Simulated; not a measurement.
BaZrO$_{3}$ (cubic perovskite, Pm-3m), PBEsol in a plane-wave PAW code, all energies at zero smearing, with the estimated change up to a 700 eV cutoff added, with one set of potentials and settings (totals compare only within such a set). Cell of 5 atoms (3 O, 1 Ba, 1 Zr): -11683.014 eV.

| element | reference phase | E (eV/atom) |
|---|---|---|
| O | C2/m, 4 atoms in the cell, spin-polarised | -558.3554 |
| Ba | Im-3m, 1 atoms in the cell | -5862.6098 |
| Zr | P6/mmm, 3 atoms in the cell | -4128.6456 |

Formation energy per atom, worked out: (-11683.014 − 3×(-558.3554) − 1×(-5862.6098) − 1×(-4128.6456))/5 = -3.338 eV/atom (-322 kJ per mol of atoms), at 0 K, without zero-point energy or fitted corrections.

Measured, for comparison: ΔH_f (eV/atom) -3.69 [room temperature; 298 K; as given in arXiv:1811.08952] against -3.34. The calculation is for a static lattice.

The cell was relaxed with PBEsol under the symmetry of its start. The run is not spin-polarised. The references are the lowest solids computed at this level, not always the standard phases (solids in place of the gases). Spin–orbit coupling is left out wherever it is not named.

Potentials: the later of the program's two PAW sets.
